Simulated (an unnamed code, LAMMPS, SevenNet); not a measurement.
## Elastic constant C13 of hcp Zr: levels of theory against measurement

Reference value: 64.6 GPa (measured, 4 K, no zero-point or thermal correction; as tabulated in Clouet (2012), arXiv:1210.1082).

Question: Put these levels in order of the elastic constant C13 that they give for hcp Zr, smallest first: Lennard-Jones jacobson2022 (LAMMPS), PBEsol (unnamed code), SevenNet-l3i5 (SevenNet).

Answer: PBEsol (72.4 GPa), SevenNet-l3i5 (86.1 GPa), Lennard-Jones jacobson2022 (162 GPa)

Unless a cell is named, each level is at its own relaxed cell (Lennard-Jones jacobson2022 23.19, SevenNet-l3i5 23.48, PBEsol 22.46 Å³/atom).

Differences against the reference: Lennard-Jones jacobson2022 +151 %, SevenNet-l3i5 +33 %, PBEsol +12.1 %.

The measured value isn't corrected to a static lattice, so vibrations enter the comparison.  Each level is taken at its own relaxed cell. The unnamed code's density-functional and Hartree–Fock values are scalar-relativistic unless marked +SOC, with PAW data made under PBE.

Empirical potentials (Lennard-Jones jacobson2022) are fitted to chosen data, which need not cover the solid at hand: agreement can be built in, and what lay outside the fit can be far off. Machine-learned potentials (SevenNet-l3i5) are trained on DFT data, which may include these solids.

Differences are worked out from the printed values.
